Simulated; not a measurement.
# SiCF (quartet): PBE, BLYP, r2SCAN, B97M-V, PBE0, B3LYP over vertical spin and charge gaps, def2-QZVPP

How well do these functionals follow the top wave-function level for SiCF (quartet) over vertical spin and charge gaps?

Computed with an electronic-structure code, Gaussian basis. Level: def2-QZVPP, all electrons in the functionals.

The runs, in order: PBE, BLYP, r2SCAN, B97M-V, PBE0, B3LYP, at charge 0, quartet; charge 0, doublet; charge 0, sextet; charge 1, triplet; charge 1, quintet.

## 1. What is computed

The geometry is a PBE0/def2-TZVP stationary point (not a proven minimum).

3 atoms, charge 0, spin multiplicity 4.

Atoms are counted from 1 here; the program's logs count them from 0.

Bond lengths: F1–C2 1.299 Å, C2–Si3 1.895 Å. Angles: F1–C2–Si3 122.9°.

No dispersion term is added; B97M-V holds VV10 nonlocal correlation. B3LYP takes the VWN-RPA correlation.

The geometry shown and the zero of energy belong to the point charge 0, quartet. The yardstick, UCCSD(T), and other wave-function levels (R restricted, U unrestricted, valence and pair active spaces) come from earlier runs.

## 2. PBE, charge 0, quartet

Contents of in.yaml:

```yaml
crystal:
  periodic: [false, false, false]
  atoms:
    - {symbol: F, position_ang: [0.000000, -0.229980, 1.548266]}
    - {symbol: C, position_ang: [0.000000, 0.558036, 0.515839]}
    - {symbol: Si, position_ang: [0.000000, -0.083073, -1.267920]}
basis:
  gaussian: {orbitals: "def2-QZVPP.json"}
magnetization: {spin_polarized: true, initial_magnetization: 3}
hamiltonian: {xc: {name: PBE}}
output: {orbitals: {seedname: orbitals}}
```

Command:

```
$ dft run in.yaml --threads 1 --pin off --events-out ev --progress --plain --max-ram 2393MiB
```

The program printed (excerpt; [...] marks lines left out):

```text
Functional definition: PBE
  name "PBE"
  cite "Perdew, Burke & Ernzerhof, Phys. Rev. Lett. 77, 3865 (1996) doi:10.1103/PhysRevLett.77.3865"
  parent pbe
[...]
707 factors; their error is unknown
[...]
mean field -11620.29410792 eV, -427.0379319478 hartree, gradient 3.5e-5 eV, S^2 3.756618; 3 other end points of the search recorded, 0 dependent functions left out
reference -11620.29414603 eV, -427.0379333484 hartree; 16, 13 occupied and 168, 171 virtual orbitals, 707 factors
Total energy: -11620.29414603 eV, -427.0379333484 hartree
```

Run time: 8.5 s. Hardware: 1 thread of Arm Neoverse V2, shared host; peak memory 0.3 GiB.

From the report: ⟨S²⟩ of the determinant 3.757 (pure quartet: 3.75).

## 3. PBE, charge 0, doublet

in.yaml: that of step 2 with these lines changed.

```diff
@@ -8,3 +8,3 @@
   gaussian: {orbitals: "def2-QZVPP.json"}
-magnetization: {spin_polarized: true, initial_magnetization: 3}
+magnetization: {spin_polarized: true, initial_magnetization: 1}
 hamiltonian: {xc: {name: PBE}}
```

Launched as before.

The program printed (excerpt; [...] marks lines left out):

```text
Functional definition: PBE
  name "PBE"
  cite "Perdew, Burke & Ernzerhof, Phys. Rev. Lett. 77, 3865 (1996) doi:10.1103/PhysRevLett.77.3865"
  parent pbe
[...]
707 factors; their error is unknown
[...]
mean field -11620.92919880 eV, -427.0612711072 hartree, gradient 1.2e-6 eV, S^2 0.778999; 14 other end points of the search recorded, 0 dependent functions left out
reference -11620.92923288 eV, -427.0612723596 hartree; 15, 14 occupied and 169, 170 virtual orbitals, 707 factors
Total energy: -11620.92923288 eV, -427.0612723596 hartree
```

Run time: 34 s. Hardware: 1 thread of Arm Neoverse V2, shared host; peak memory 0.38 GiB.

From the report: ⟨S²⟩ of the determinant 0.779 (pure doublet: 0.75).

From charge 0, quartet: -61.3 kJ/mol.

## 4. PBE, charge 0, sextet

in.yaml: that of step 3 with these lines changed.

```diff
@@ -8,3 +8,3 @@
   gaussian: {orbitals: "def2-QZVPP.json"}
-magnetization: {spin_polarized: true, initial_magnetization: 1}
+magnetization: {spin_polarized: true, initial_magnetization: 5}
 hamiltonian: {xc: {name: PBE}}
```

The command is unchanged.

The program printed (excerpt; [...] marks lines left out):

```text
Functional definition: PBE
  name "PBE"
  cite "Perdew, Burke & Ernzerhof, Phys. Rev. Lett. 77, 3865 (1996) doi:10.1103/PhysRevLett.77.3865"
  parent pbe
[...]
707 factors; their error is unknown
[...]
mean field -11616.51217099 eV, -426.8989483290 hartree, gradient 2.2e-5 eV, S^2 8.753753; 0 other end points of the search recorded, 0 dependent functions left out
reference -11616.51220993 eV, -426.8989497601 hartree; 17, 12 occupied and 167, 172 virtual orbitals, 707 factors
Total energy: -11616.51220993 eV, -426.8989497601 hartree
```

Wall time 3.9 s (1 thread of Arm Neoverse V2, shared host).

From the report: ⟨S²⟩ of the determinant 8.754 (pure sextet: 8.75).

From charge 0, quartet: +364.9 kJ/mol.

## 5. PBE, charge 1, triplet

in.yaml: that of step 4 with these lines changed.

```diff
@@ -8,3 +8,4 @@
   gaussian: {orbitals: "def2-QZVPP.json"}
-magnetization: {spin_polarized: true, initial_magnetization: 5}
+total_charge: 1
+magnetization: {spin_polarized: true, initial_magnetization: 2}
 hamiltonian: {xc: {name: PBE}}
```

Launched as before.

The program printed (excerpt; [...] marks lines left out):

```text
Functional definition: PBE
  name "PBE"
  cite "Perdew, Burke & Ernzerhof, Phys. Rev. Lett. 77, 3865 (1996) doi:10.1103/PhysRevLett.77.3865"
  parent pbe
[...]
707 factors; their error is unknown
[...]
mean field -11612.71715365 eV, -426.7594840141 hartree, gradient 8.7e-5 eV, S^2 2.022770; 0 other end points of the search recorded, 0 dependent functions left out
reference -11612.71719208 eV, -426.7594854267 hartree; 15, 13 occupied and 169, 171 virtual orbitals, 707 factors
Total energy: -11612.71719208 eV, -426.7594854267 hartree
```

Run time: 4.8 s. Hardware: 1 thread of Arm Neoverse V2, shared host; peak memory 0.29 GiB.

From the report: ⟨S²⟩ of the determinant 2.023 (pure triplet: 2.00).

From charge 0, quartet: +731.1 kJ/mol.

## 6. PBE, charge 1, quintet

in.yaml: that of step 5 with these lines changed.

```diff
@@ -9,3 +9,3 @@
 total_charge: 1
-magnetization: {spin_polarized: true, initial_magnetization: 2}
+magnetization: {spin_polarized: true, initial_magnetization: 4}
 hamiltonian: {xc: {name: PBE}}
```

The command is unchanged.

The program printed (excerpt; [...] marks lines left out):

```text
Functional definition: PBE
  name "PBE"
  cite "Perdew, Burke & Ernzerhof, Phys. Rev. Lett. 77, 3865 (1996) doi:10.1103/PhysRevLett.77.3865"
  parent pbe
[...]
707 factors; their error is unknown
[...]
mean field -11609.38607657 eV, -426.6370691896 hartree, gradient 2.8e-5 eV, S^2 6.003825; 3 other end points of the search recorded, 0 dependent functions left out
reference -11609.38612078 eV, -426.6370708141 hartree; 16, 12 occupied and 168, 172 virtual orbitals, 707 factors
Total energy: -11609.38612078 eV, -426.6370708141 hartree
```

Run time: 8 s. Hardware: 1 thread of Arm Neoverse V2, shared host; peak memory 0.3 GiB.

From the report: ⟨S²⟩ of the determinant 6.004 (pure quintet: 6.00).

From charge 0, quartet: +1052.5 kJ/mol.

## 7. BLYP, charge 0, quartet

in.yaml: that of step 6 with these lines changed.

```diff
@@ -8,5 +8,3 @@
   gaussian: {orbitals: "def2-QZVPP.json"}
-total_charge: 1
-magnetization: {spin_polarized: true, initial_magnetization: 4}
-hamiltonian: {xc: {name: PBE}}
-output: {orbitals: {seedname: orbitals}}
+magnetization: {spin_polarized: true, initial_magnetization: 3}
+hamiltonian: {xc: {name: BLYP}}
```

Launched as before.

The program printed (excerpt; [...] marks lines left out):

```text
Functional definition: BLYP
  name "BLYP"
  cite "Becke, Phys. Rev. A 38, 3098 (1988) doi:10.1103/PhysRevA.38.3098"
  cite "Lee, Yang & Parr, Phys. Rev. B 37, 785 (1988) doi:10.1103/PhysRevB.37.785"
[...]
707 factors; their error is unknown
[...]
mean field -11627.86137805 eV, -427.3160239958 hartree, gradient 2.0e-5 eV, S^2 3.755624; 3 other end points of the search recorded, 0 dependent functions left out
reference -11627.86163758 eV, -427.3160335334 hartree; 16, 13 occupied and 168, 171 virtual orbitals, 707 factors
Total energy: -11627.86163758 eV, -427.3160335334 hartree
```

Run time: 8.5 s. Hardware: 1 thread of Arm Neoverse V2, shared host; peak memory 0.3 GiB.

From the report: ⟨S²⟩ of the determinant 3.756 (pure quartet: 3.75).

## 8. BLYP, charge 0, doublet

in.yaml: that of step 7 with these lines changed.

```diff
@@ -8,3 +8,3 @@
   gaussian: {orbitals: "def2-QZVPP.json"}
-magnetization: {spin_polarized: true, initial_magnetization: 3}
+magnetization: {spin_polarized: true, initial_magnetization: 1}
 hamiltonian: {xc: {name: BLYP}}
```

The command is unchanged.

The program printed (excerpt; [...] marks lines left out):

```text
Functional definition: BLYP
  name "BLYP"
  cite "Becke, Phys. Rev. A 38, 3098 (1988) doi:10.1103/PhysRevA.38.3098"
  cite "Lee, Yang & Parr, Phys. Rev. B 37, 785 (1988) doi:10.1103/PhysRevB.37.785"
[...]
707 factors; their error is unknown
[...]
mean field -11628.60244636 eV, -427.3432577538 hartree, gradient 3.2e-6 eV, S^2 0.772585; 14 other end points of the search recorded, 0 dependent functions left out
reference -11628.60270469 eV, -427.3432672473 hartree; 15, 14 occupied and 169, 170 virtual orbitals, 707 factors
Total energy: -11628.60270469 eV, -427.3432672473 hartree
```

Run time: 36 s. Hardware: 1 thread of Arm Neoverse V2, shared host; peak memory 0.39 GiB.

From the report: ⟨S²⟩ of the determinant 0.773 (pure doublet: 0.75).

From charge 0, quartet: -71.5 kJ/mol.

## 9. BLYP, charge 0, sextet

in.yaml: that of step 8 with these lines changed.

```diff
@@ -8,3 +8,3 @@
   gaussian: {orbitals: "def2-QZVPP.json"}
-magnetization: {spin_polarized: true, initial_magnetization: 1}
+magnetization: {spin_polarized: true, initial_magnetization: 5}
 hamiltonian: {xc: {name: BLYP}}
```

Launched as before.

The program printed (excerpt; [...] marks lines left out):

```text
Functional definition: BLYP
  name "BLYP"
  cite "Becke, Phys. Rev. A 38, 3098 (1988) doi:10.1103/PhysRevA.38.3098"
  cite "Lee, Yang & Parr, Phys. Rev. B 37, 785 (1988) doi:10.1103/PhysRevB.37.785"
[...]
707 factors; their error is unknown
[...]
mean field -11623.72311734 eV, -427.1639457198 hartree, gradient 2.2e-5 eV, S^2 8.753810; 0 other end points of the search recorded, 0 dependent functions left out
reference -11623.72337547 eV, -427.1639552060 hartree; 17, 12 occupied and 167, 172 virtual orbitals, 707 factors
Total energy: -11623.72337547 eV, -427.1639552060 hartree
```

Wall time 3.9 s (1 thread of Arm Neoverse V2, shared host).

From the report: ⟨S²⟩ of the determinant 8.754 (pure sextet: 8.75).

From charge 0, quartet: +399.3 kJ/mol.

## 10. BLYP, charge 1, triplet

in.yaml: that of step 9 with these lines changed.

```diff
@@ -8,3 +8,4 @@
   gaussian: {orbitals: "def2-QZVPP.json"}
-magnetization: {spin_polarized: true, initial_magnetization: 5}
+total_charge: 1
+magnetization: {spin_polarized: true, initial_magnetization: 2}
 hamiltonian: {xc: {name: BLYP}}
```

Same command.

The program printed (excerpt; [...] marks lines left out):

```text
Functional definition: BLYP
  name "BLYP"
  cite "Becke, Phys. Rev. A 38, 3098 (1988) doi:10.1103/PhysRevA.38.3098"
  cite "Lee, Yang & Parr, Phys. Rev. B 37, 785 (1988) doi:10.1103/PhysRevB.37.785"
[...]
707 factors; their error is unknown
[...]
mean field -11620.51041925 eV, -427.0458812426 hartree, gradient 6.8e-5 eV, S^2 2.016737; 0 other end points of the search recorded, 0 dependent functions left out
reference -11620.51068909 eV, -427.0458911589 hartree; 15, 13 occupied and 169, 171 virtual orbitals, 707 factors
Total energy: -11620.51068909 eV, -427.0458911589 hartree
```

Wall time 6 s (1 thread of Arm Neoverse V2, shared host); peak memory 0.29 GiB.

From the report: ⟨S²⟩ of the determinant 2.017 (pure triplet: 2.00).

From charge 0, quartet: +709.3 kJ/mol.

## 11. BLYP, charge 1, quintet

in.yaml: that of step 10 with these lines changed.

```diff
@@ -9,3 +9,3 @@
 total_charge: 1
-magnetization: {spin_polarized: true, initial_magnetization: 2}
+magnetization: {spin_polarized: true, initial_magnetization: 4}
 hamiltonian: {xc: {name: BLYP}}
```

Same command.

The program printed (excerpt; [...] marks lines left out):

```text
Functional definition: BLYP
  name "BLYP"
  cite "Becke, Phys. Rev. A 38, 3098 (1988) doi:10.1103/PhysRevA.38.3098"
  cite "Lee, Yang & Parr, Phys. Rev. B 37, 785 (1988) doi:10.1103/PhysRevB.37.785"
[...]
707 factors; their error is unknown
[...]
mean field -11616.87662937 eV, -426.9123419277 hartree, gradient 3.7e-5 eV, S^2 6.003537; 3 other end points of the search recorded, 0 dependent functions left out
reference -11616.87690402 eV, -426.9123520206 hartree; 16, 12 occupied and 168, 172 virtual orbitals, 707 factors
Total energy: -11616.87690402 eV, -426.9123520206 hartree
```

Wall time 8.5 s (1 thread of Arm Neoverse V2, shared host); peak memory 0.29 GiB.

From the report: ⟨S²⟩ of the determinant 6.004 (pure quintet: 6.00).

From charge 0, quartet: +1059.9 kJ/mol.

## 12. r2SCAN, charge 0, quartet

in.yaml: that of step 11 with these lines changed.

```diff
@@ -8,4 +8,3 @@
   gaussian: {orbitals: "def2-QZVPP.json"}
-total_charge: 1
-magnetization: {spin_polarized: true, initial_magnetization: 4}
-hamiltonian: {xc: {name: BLYP}}
+magnetization: {spin_polarized: true, initial_magnetization: 3}
+hamiltonian: {xc: {name: r2SCAN}}
```

The command is unchanged.

The program printed (excerpt; [...] marks lines left out):

```text
Functional definition: r2SCAN
  name "r2SCAN"
  cite "Furness, Kaplan, Ning, Perdew & Sun, J. Phys. Chem. Lett. 11, 8208 (2020) doi:10.1021/acs.jpclett.0c02405"
  cite "Furness, Kaplan, Ning, Perdew & Sun, J. Phys. Chem. Lett. 11, 9248 (2020) doi:10.1021/acs.jpclett.0c03077"
  parent r2scan
[...]
707 factors; their error is unknown
[...]
mean field -11625.58060148 eV, -427.2322070030 hartree, gradient 8.6e-5 eV, S^2 3.764828; 4 other end points of the search recorded, 0 dependent functions left out
reference -11625.58061686 eV, -427.2322075682 hartree; 16, 13 occupied and 168, 171 virtual orbitals, 707 factors
Total energy: -11625.58061686 eV, -427.2322075682 hartree
```

It took 23 s on 1 thread of Arm Neoverse V2, shared host; peak memory 0.35 GiB.

From the report: ⟨S²⟩ of the determinant 3.765 (pure quartet: 3.75).

## 13. r2SCAN, charge 0, doublet

in.yaml: that of step 12 with these lines changed.

```diff
@@ -8,3 +8,3 @@
   gaussian: {orbitals: "def2-QZVPP.json"}
-magnetization: {spin_polarized: true, initial_magnetization: 3}
+magnetization: {spin_polarized: true, initial_magnetization: 1}
 hamiltonian: {xc: {name: r2SCAN}}
```

Same command.

The program printed (excerpt; [...] marks lines left out):

```text
Functional definition: r2SCAN
  name "r2SCAN"
  cite "Furness, Kaplan, Ning, Perdew & Sun, J. Phys. Chem. Lett. 11, 8208 (2020) doi:10.1021/acs.jpclett.0c02405"
  cite "Furness, Kaplan, Ning, Perdew & Sun, J. Phys. Chem. Lett. 11, 9248 (2020) doi:10.1021/acs.jpclett.0c03077"
  parent r2scan
[...]
707 factors; their error is unknown
[...]
mean field -11626.05779969 eV, -427.2497437135 hartree, gradient 4.3e-6 eV, S^2 1.040565; 21 other end points of the search recorded, 0 dependent functions left out
reference -11626.05781463 eV, -427.2497442626 hartree; 15, 14 occupied and 169, 170 virtual orbitals, 707 factors
Total energy: -11626.05781463 eV, -427.2497442626 hartree
```

Run time: 2.7 min. Hardware: 1 thread of Arm Neoverse V2, shared host; peak memory 0.44 GiB.

From the report: ⟨S²⟩ of the determinant 1.041 (pure doublet: 0.75).

From charge 0, quartet: -46.0 kJ/mol.

## 14. r2SCAN, charge 0, sextet

in.yaml: that of step 13 with these lines changed.

```diff
@@ -8,3 +8,3 @@
   gaussian: {orbitals: "def2-QZVPP.json"}
-magnetization: {spin_polarized: true, initial_magnetization: 1}
+magnetization: {spin_polarized: true, initial_magnetization: 5}
 hamiltonian: {xc: {name: r2SCAN}}
```

Same command.

The program printed (excerpt; [...] marks lines left out):

```text
Functional definition: r2SCAN
  name "r2SCAN"
  cite "Furness, Kaplan, Ning, Perdew & Sun, J. Phys. Chem. Lett. 11, 8208 (2020) doi:10.1021/acs.jpclett.0c02405"
  cite "Furness, Kaplan, Ning, Perdew & Sun, J. Phys. Chem. Lett. 11, 9248 (2020) doi:10.1021/acs.jpclett.0c03077"
  parent r2scan
[...]
707 factors; their error is unknown
[...]
mean field -11622.27231540 eV, -427.1106297317 hartree, gradient 5.6e-5 eV, S^2 8.757633; 0 other end points of the search recorded, 0 dependent functions left out
reference -11622.27233080 eV, -427.1106302977 hartree; 17, 12 occupied and 167, 172 virtual orbitals, 707 factors
Total energy: -11622.27233080 eV, -427.1106302977 hartree
```

It took 9 s on 1 thread of Arm Neoverse V2, shared host.

From the report: ⟨S²⟩ of the determinant 8.758 (pure sextet: 8.75).

From charge 0, quartet: +319.2 kJ/mol.

## 15. r2SCAN, charge 1, triplet

in.yaml: that of step 14 with these lines changed.

```diff
@@ -8,3 +8,4 @@
   gaussian: {orbitals: "def2-QZVPP.json"}
-magnetization: {spin_polarized: true, initial_magnetization: 5}
+total_charge: 1
+magnetization: {spin_polarized: true, initial_magnetization: 2}
 hamiltonian: {xc: {name: r2SCAN}}
```

The command is unchanged.

The program printed (excerpt; [...] marks lines left out):

```text
Functional definition: r2SCAN
  name "r2SCAN"
  cite "Furness, Kaplan, Ning, Perdew & Sun, J. Phys. Chem. Lett. 11, 8208 (2020) doi:10.1021/acs.jpclett.0c02405"
  cite "Furness, Kaplan, Ning, Perdew & Sun, J. Phys. Chem. Lett. 11, 9248 (2020) doi:10.1021/acs.jpclett.0c03077"
  parent r2scan
[...]
707 factors; their error is unknown
[...]
mean field -11617.85996062 eV, -426.9484786844 hartree, gradient 7.9e-5 eV, S^2 2.062116; 0 other end points of the search recorded, 0 dependent functions left out
reference -11617.85997431 eV, -426.9484791875 hartree; 15, 13 occupied and 169, 171 virtual orbitals, 707 factors
Total energy: -11617.85997431 eV, -426.9484791875 hartree
```

It took 10 s on 1 thread of Arm Neoverse V2, shared host.

From the report: ⟨S²⟩ of the determinant 2.062 (pure triplet: 2.00).

From charge 0, quartet: +744.9 kJ/mol.

## 16. r2SCAN, charge 1, quintet

in.yaml: that of step 15 with these lines changed.

```diff
@@ -9,3 +9,3 @@
 total_charge: 1
-magnetization: {spin_polarized: true, initial_magnetization: 2}
+magnetization: {spin_polarized: true, initial_magnetization: 4}
 hamiltonian: {xc: {name: r2SCAN}}
```

Launched as before.

The program printed (excerpt; [...] marks lines left out):

```text
Functional definition: r2SCAN
  name "r2SCAN"
  cite "Furness, Kaplan, Ning, Perdew & Sun, J. Phys. Chem. Lett. 11, 8208 (2020) doi:10.1021/acs.jpclett.0c02405"
  cite "Furness, Kaplan, Ning, Perdew & Sun, J. Phys. Chem. Lett. 11, 9248 (2020) doi:10.1021/acs.jpclett.0c03077"
  parent r2scan
[...]
707 factors; their error is unknown
[...]
mean field -11614.90233806 eV, -426.8397880602 hartree, gradient 6.1e-5 eV, S^2 6.007027; 3 other end points of the search recorded, 0 dependent functions left out
reference -11614.90235409 eV, -426.8397886492 hartree; 16, 12 occupied and 168, 172 virtual orbitals, 707 factors
Total energy: -11614.90235409 eV, -426.8397886492 hartree
```

It took 19 s on 1 thread of Arm Neoverse V2, shared host; peak memory 0.34 GiB.

From the report: ⟨S²⟩ of the determinant 6.007 (pure quintet: 6.00).

From charge 0, quartet: +1030.3 kJ/mol.

## 17. B97M-V, charge 0, quartet

in.yaml: that of step 16 with these lines changed.

```diff
@@ -8,4 +8,3 @@
   gaussian: {orbitals: "def2-QZVPP.json"}
-total_charge: 1
-magnetization: {spin_polarized: true, initial_magnetization: 4}
-hamiltonian: {xc: {name: r2SCAN}}
+magnetization: {spin_polarized: true, initial_magnetization: 3}
+hamiltonian: {xc: {name: B97M-V}}
```

Same command.

The program printed (excerpt; [...] marks lines left out):

```text
Functional definition: B97M-V
  name "B97M-V"
  cite "Mardirossian & Head-Gordon, J. Chem. Phys. 142, 074111 (2015) doi:10.1063/1.4907719"
  cite "Becke, J. Chem. Phys. 107, 8554 (1997) doi:10.1063/1.475007"
  cite "Vydrov & Van Voorhis, J. Chem. Phys. 133, 244103 (2010) doi:10.1063/1.3521275"
  # Of w^i u^j: cxij and so on, Table III.
[...]
  gx(w, u) = cx00 + cx01*u + cx02*u^2 + (cx10 + cx11*u)*w
[...]
  gos(w, u) = cos00 + cos01*u + cos03*u^3 + cos10*w + cos32*w^3*u^2
[...]
      + integral(e_c_pw_mod_opposite_spin*gos(b97_w_opposite, b97_u_opposite)) + vv10(b, c)
707 factors; their error is unknown
[...]
mean field -11624.86197980 eV, -427.2057981434 hartree, gradient 3.2e-5 eV, S^2 3.759927; 3 other end points of the search recorded, 0 dependent functions left out
reference -11624.86203432 eV, -427.2058001467 hartree; 16, 13 occupied and 168, 171 virtual orbitals, 707 factors
Total energy: -11624.86203432 eV, -427.2058001467 hartree
```

It took 31 s on 1 thread of Arm Neoverse V2, shared host; peak memory 0.4 GiB.

From the report: ⟨S²⟩ of the determinant 3.760 (pure quartet: 3.75).

## 18. B97M-V, charge 0, doublet

in.yaml: that of step 17 with these lines changed.

```diff
@@ -8,3 +8,3 @@
   gaussian: {orbitals: "def2-QZVPP.json"}
-magnetization: {spin_polarized: true, initial_magnetization: 3}
+magnetization: {spin_polarized: true, initial_magnetization: 1}
 hamiltonian: {xc: {name: B97M-V}}
```

The command is unchanged.

The program printed (excerpt; [...] marks lines left out):

```text
Functional definition: B97M-V
  name "B97M-V"
  cite "Mardirossian & Head-Gordon, J. Chem. Phys. 142, 074111 (2015) doi:10.1063/1.4907719"
  cite "Becke, J. Chem. Phys. 107, 8554 (1997) doi:10.1063/1.475007"
  cite "Vydrov & Van Voorhis, J. Chem. Phys. 133, 244103 (2010) doi:10.1063/1.3521275"
  # Of w^i u^j: cxij and so on, Table III.
[...]
  gx(w, u) = cx00 + cx01*u + cx02*u^2 + (cx10 + cx11*u)*w
[...]
  gos(w, u) = cos00 + cos01*u + cos03*u^3 + cos10*w + cos32*w^3*u^2
[...]
      + integral(e_c_pw_mod_opposite_spin*gos(b97_w_opposite, b97_u_opposite)) + vv10(b, c)
707 factors; their error is unknown
[...]
mean field -11625.46950871 eV, -427.2281244189 hartree, gradient 2.2e-6 eV, S^2 0.803699; 13 other end points of the search recorded, 0 dependent functions left out
reference -11625.46955698 eV, -427.2281261927 hartree; 15, 14 occupied and 169, 170 virtual orbitals, 707 factors
Total energy: -11625.46955698 eV, -427.2281261927 hartree
```

Wall time 1.9 min (1 thread of Arm Neoverse V2, shared host); peak memory 0.48 GiB.

From the report: ⟨S²⟩ of the determinant 0.804 (pure doublet: 0.75).

From charge 0, quartet: -58.6 kJ/mol.

[end of part 1 of 2]
